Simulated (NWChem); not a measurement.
# C3H6O (propylene oxide): B3LYP/def2-SVP

We compute energy and one-electron properties of C3H6O (propylene oxide). 

The calculation is run with NWChem 7.3.0.

**What was measured.**

NIST CCCBDB quotes, for the gas: dipole moment 2.01 D.

The runs below are set against these values where they give the same quantity.

### 1 The structure to begin with

The species is C3H6O (10 atoms), meant as a singlet with charge 0. SMILES: `CC1CO1`. The shape is that of a PBE0-D4/def2-TZVP optimisation.

Bond lengths: C1–C2 1.495 Å, C2–C3 1.459 Å, C2–O4 1.420 Å, C3–O4 1.418 Å, C1–H5 1.091 Å, C1–H6 1.093 Å, C1–H7 1.093 Å, C2–H8 1.090 Å, C3–H9 1.088 Å, C3–H10 1.087 Å. Some angles: C1–C2–C3 122.2°, C1–C2–O4 116.7°, C3–C2–O4 59.0°, C2–C3–O4 59.1°, C2–O4–C3 61.9°, C1–C2–H8 115.7°, C3–C2–H8 117.1°, O4–C2–H8 113.3°, C2–C1–H5 110.5°, C2–C1–H6 110.6°.

### 2 The charge distribution at B3LYP/def2-SVP

File c3h6o.nw:

```
start c3h6o
memory stack 880 mb heap 220 mb global 1100 mb

geometry units atomic noautosym nocenter noautoz
C      0.39835427     0.76193757    -2.19699559
C      0.84810908    -0.44181797     0.31936372
C     -1.03330224    -0.38248057     2.33362279
O     -0.62474346    -2.60914486     0.89913169
H     -1.62251885     0.87437628    -2.59383808
H      1.18882671     2.66999404    -2.23989238
H      1.29446240    -0.33372563    -3.70065067
H      2.82060521    -0.62058606     0.88476977
H     -2.82759720     0.56276044     1.99555079
H     -0.44219591    -0.48112427     4.29893796
end

basis spherical bse
C library def2-SVP
O library def2-SVP
H library def2-SVP
end

dft
xc b3lyp
grid fine
convergence energy 1e-08
iterations 100
mulliken
noprint "final vectors analysis"
end

property
dipole
quadrupole
mulliken
end

task dft property
```

The run is started by

```
$ nwchem c3h6o.nw > c3h6o.out
```

What it wrote:

```text
Northwest Computational Chemistry Package (NWChem) 7.3.0
             --------------------------------------------------------

           Job information
           ---------------

    nwchem branch   = 7.3.0
    use scalapack   = T
    input           = c3h6o.nw
    prefix          = c3h6o.
    data base       = ./c3h6o.db
    status          = startup
    nproc           =        1

           Memory information
           ------------------

    heap     =     28835834 doubles =      220.0 Mbytes
    stack    =    115343359 doubles =      880.0 Mbytes
    global   =    144179200 doubles =     1100.0 Mbytes (distinct from heap & stack)
    total    =    288358393 doubles =     2200.0 Mbytes
    verify   = yes
    hardfail = no

           Directory information
           ---------------------

  0 permanent = .
  0 scratch   = .

                                NWChem Input Module
                                -------------------

                             Geometry "geometry" -> ""
                             -------------------------

 Output coordinates in a.u. (scale by  1.000000000 to convert to a.u.)

  No.       Tag          Charge          X              Y              Z
 ---- ---------------- ---------- -------------- -------------- --------------
    1 C                    6.0000     0.39835427     0.76193757    -2.19699559
    2 C                    6.0000     0.84810908    -0.44181797     0.31936372
    3 C                    6.0000    -1.03330224    -0.38248057     2.33362279
[... 6 lines of this table left out ...]
   10 H                    1.0000    -0.44219591    -0.48112427     4.29893796

      Atomic Mass
      -----------

      C                 12.000000
      O                 15.994910
      H                  1.007825

 Effective nuclear repulsion energy (a.u.)     125.3914822519

            Nuclear Dipole moment (a.u.)
            ----------------------------
        X                 Y               Z
 ---------------- ---------------- ----------------
    -3.3073986600   -18.5756299000     8.5738764300

            XYZ format geometry
            -------------------
    10
 geometry
 C                     0.21080002     0.40320003    -1.16260008
 C                     0.44880003    -0.23380002     0.16900001
 C                    -0.54680004    -0.20240002     1.23490009
[... 6 lines of this table left out ...]
 H                    -0.23400002    -0.25460002     2.27490016

 ==============================================================================
                                internuclear distances
 ------------------------------------------------------------------------------
       center one      |      center two      | atomic units |       a.u.
 ------------------------------------------------------------------------------
    2 C                |   1 C                |     2.82549  |     2.82549
    3 C                |   2 C                |     2.75689  |     2.75689
    4 O                |   2 C                |     2.68379  |     2.68379
[... 6 lines of this table left out ...]
   10 H                |   3 C                |     2.05465  |     2.05465
 ------------------------------------------------------------------------------
                         number of included internuclear distances:         10
 ==============================================================================

 ==============================================================================
                                 internuclear angles
 ------------------------------------------------------------------------------
        center 1       |       center 2       |       center 3       |  degrees
 ------------------------------------------------------------------------------
    2 C                |   1 C                |   5 H                |   110.52
    2 C                |   1 C                |   6 H                |   110.55
    2 C                |   1 C                |   7 H                |   110.69
    5 H                |   1 C                |   6 H                |   108.70
    5 H                |   1 C                |   7 H                |   108.30
    6 H                |   1 C                |   7 H                |   107.99
    1 C                |   2 C                |   3 C                |   122.20
    1 C                |   2 C                |   4 O                |   116.68
    1 C                |   2 C                |   8 H                |   115.71
    2 C                |   4 O                |   3 C                |    61.86
    3 C                |   2 C                |   8 H                |   117.06
    4 O                |   2 C                |   8 H                |   113.34
    3 C                |   4 O                |   2 C                |    61.86
    2 C                |   3 C                |   9 H                |   119.03
    2 C                |   3 C                |  10 H                |   120.10
    4 O                |   3 C                |   9 H                |   115.28
    4 O                |   3 C                |  10 H                |   115.36
    9 H                |   3 C                |  10 H                |   115.49
    2 C                |   4 O                |   3 C                |    61.86
 ------------------------------------------------------------------------------
                            number of included internuclear angles:         19
 ==============================================================================

                      Basis "ao basis" -> "" (spherical)
                      -----
  [basis functions not shown]

[... 12 lines left out ...]
  convergence criterion.
[... 28 lines left out ...]
          Convergence on energy requested:  1.00D-08
          Convergence on density requested:  1.00D-05
          Convergence on gradient requested:  5.00D-04
[... 22 lines left out ...]
          Spatial weights used:  Erf1
[... 1 line left out ...]
          Convergence Information
[... 1 line left out ...]
          Convergence aids based upon iterative change in
          total energy or number of iterations.
[... 55 lines left out ...]
   convergence    iter        energy       DeltaE   RMS-Dens  Diis-err    time
[... 11 lines left out ...]
         Total DFT energy =     -192.964610210045
      One electron energy =     -508.984026910223
           Coulomb energy =      217.734555920704
    Exchange-Corr. energy =      -27.106621472463
 Nuclear repulsion energy =      125.391482251937
[... 17 lines left out ...]
     -------------------------------------------
      Total Density - Lowdin Population Analysis
     -------------------------------------------

    Atom       Charge   Shell Charges
 -----------   ------   -------------------------------------------------------
    1 C    6     6.06   1.96  0.57  0.29  1.92  1.23  0.07
    2 C    6     5.95   1.96  0.59  0.29  1.90  1.04  0.16
    3 C    6     5.93   1.96  0.58  0.31  1.88  1.07  0.14
[... 6 lines of this table left out ...]
   10 H    1     0.99   0.65  0.27  0.07

 center of mass
 --------------
 x =  -0.12094683 y =  -0.68551849 z =   0.31852348

 moments of inertia (a.u.)
 ------------------
         282.288012624935         -23.328876261785          51.294254667813
         -23.328876261785         231.385254290361          65.915957411221
          51.294254667813          65.915957411221         152.465533935177

     Multipole analysis of the density
     ---------------------------------

     L   x y z        total         alpha         beta         nuclear
     -   - - -        -----         -----         ----         -------
     0   0 0 0     -0.000000    -16.000000    -16.000000     32.000000

     1   1 0 0      0.189054      1.748226      1.748226     -3.307399
[... 8 lines of this table left out ...]
     2   0 0 2    -17.263213    -67.332011    -67.332011    117.400808

          -------------
          Dipole Moment
          -------------

 Center of charge (in au) is the expansion point
         X =      -0.1033562 Y =      -0.5804884 Z =       0.2679336

   Dipole moment        0.7587735745 A.U.
             DMX        0.1890543380 DMXEFC        0.0000000000
             DMY        0.7339866190 DMYEFC        0.0000000000
             DMZ        0.0354885600 DMZEFC        0.0000000000
   -EFC- dipole         0.0000000000 A.U.
   Total dipole         0.7587735745 A.U.

   Dipole moment        1.9286246306 Debye(s)
             DMX        0.4805318279 DMXEFC        0.0000000000
             DMY        1.8656219977 DMYEFC        0.0000000000
             DMZ        0.0902036038 DMZEFC        0.0000000000
   -EFC- dipole         0.0000000000 DEBYE(S)
   Total dipole         1.9286246306 DEBYE(S)

 1 a.u. = 2.541766 Debyes

          -----------------
          Quadrupole Moment
          -----------------

 Center of charge (in au) is the expansion point
         X =      -0.1033562 Y =      -0.5804884 Z =       0.2679336

 < R**2 > = 265.076812 a.u.  ( 1 a.u. = 0.280023 10**(-16) cm**2 )
 ( also called diamagnetic susceptibility )

   Second moments in atomic units

   Component  Electronic+nuclear     Point charges             Total
  --------------------------------------------------------------------------
      XX          -17.6970314748          0.0000000000        -17.6970314748
      YY          -20.5225803465          0.0000000000        -20.5225803465
      ZZ          -17.2822301490          0.0000000000        -17.2822301490
      XY           -0.6883741411          0.0000000000         -0.6883741411
      XZ           -0.3077532369          0.0000000000         -0.3077532369
      YZ            0.2601375011          0.0000000000          0.2601375011

   Second moments in buckingham(s)

   Component  Electronic+nuclear     Point charges             Total
  --------------------------------------------------------------------------
      XX          -23.8009322979          0.0000000000        -23.8009322979
      YY          -27.6010440564          0.0000000000        -27.6010440564
      ZZ          -23.2430614319          0.0000000000        -23.2430614319
      XY           -0.9258019544          0.0000000000         -0.9258019544
      XZ           -0.4139007137          0.0000000000         -0.4139007137
      YZ            0.3498617867          0.0000000000          0.3498617867

   Quadrupole moments in atomic units

   Component  Electronic+nuclear     Point charges             Total
  --------------------------------------------------------------------------
      XX            1.2053737729          0.0000000000          1.2053737729
      YY           -3.0329495346          0.0000000000         -3.0329495346
      ZZ            1.8275757617          0.0000000000          1.8275757617
      XY           -1.0325612116          0.0000000000         -1.0325612116
      XZ           -0.4616298554          0.0000000000         -0.4616298554
      YZ            0.3902062517          0.0000000000          0.3902062517

   Quadrupole moments in buckingham(s)

   Component  Electronic+nuclear     Point charges             Total
  --------------------------------------------------------------------------
      XX            1.6211204463          0.0000000000          1.6211204463
      YY           -4.0790471916          0.0000000000         -4.0790471916
      ZZ            2.4579267452          0.0000000000          2.4579267452
[... 4 lines of this table left out ...]
 1 a.u. = 1.344911 Buckinghams = 1.344911 10**(-26) esu*cm**2

          ----------------------------
          Mulliken population analysis
          ----------------------------

 Total      S,P,D,... shell population
 --------------------------------
    Atom          S        P        D
 --------------------------------------------------------------------------------------
     1 C      2.92614   2.94666   0.02843
     2 C      3.13977   2.79882   0.07434
     3 C      3.02515   2.74668   0.06360
[... 6 lines of this table left out ...]
    10 H      0.95813   0.02219   0.00000

          ----- Total      gross population on atoms ----

              1  C    6.0     5.90123
              2  C    6.0     6.01294
              3  C    6.0     5.83542
[... 6 lines of this table left out ...]
             10  H    1.0     0.98032

          ----- Bond indices -----
  1- 1   0.00000  1- 2   1.08219  1- 3  -0.00925  1- 4  -0.00308  1- 5   0.94964  1- 6   0.95702  1- 7   0.95673  1- 8  -0.00876
  2- 1   1.08219  2- 2   0.00000  2- 3   1.09955  2- 4   0.96629  2- 5   0.03424  2- 6   0.01740  2- 7   0.01662  2- 8   0.94267
  3- 1  -0.00925  3- 2   1.09955  3- 3   0.00000  3- 4   0.98645  3- 5  -0.00272  3- 6   0.00170  3- 7   0.01360  3- 8   0.01155
[... 16 lines of this table left out ...]
 10- 9  -0.01147 10-10   0.00000

 Large bond indices
 ------------------
  1   C -  2   C    1.08219
  1   C -  5   H    0.94964
  1   C -  6   H    0.95702
  1   C -  7   H    0.95673
  2   C -  3   C    1.09955
  2   C -  4   O    0.96629
  2   C -  8   H    0.94267
  3   C -  4   O    0.98645
  3   C -  9   H    0.93947
  3   C - 10   H    0.94515

                                                                Free electrons             Valency
                              Number of         Sum of          + Bond indices         - Bond indices
                Valency     Free electrons    Bond indices     =Mulliken charge     = Net spin population
     1  C       3.92570        1.97553          3.92570           5.90123                 0.00000
     2  C       4.20921        1.80372          4.20921           6.01294                 0.00000
     3  C       3.98550        1.84993          3.98550           5.83542                 0.00000
[... 6 lines of this table left out ...]
    10  H       0.97301        0.00731          0.97301           0.98032                -0.00000

 Task  times  cpu:       12.6s     wall:       12.6s
 Total times  cpu:       12.7s     wall:       12.7s
```

It took 14 s on 1 thread of Intel Xeon Platinum 8488C (Sapphire Rapids), shared host; peak memory 0.12 GiB.

Atomic charges (e):

```csv
atom,Mulliken,Löwdin
C1,+0.099,-0.060
C2,-0.013,+0.050
C3,+0.165,+0.070
O4,-0.335,-0.190
H5,+0.004,+0.030
H6,+0.015,+0.030
H7,+0.022,+0.030
H8,+0.011,+0.010
H9,+0.014,+0.010
H10,+0.020,+0.010
```

### 3 What came out

At B3LYP/def2-SVP:

| quantity | value |
| --- | --- |
| total energy | -192.96461 Eh |
| dipole moment | 1.93 D |

**Reading.** The measured dipole moment is 2.01 D (NIST CCCBDB); the computed value is 0.08 D (4 %) too low.
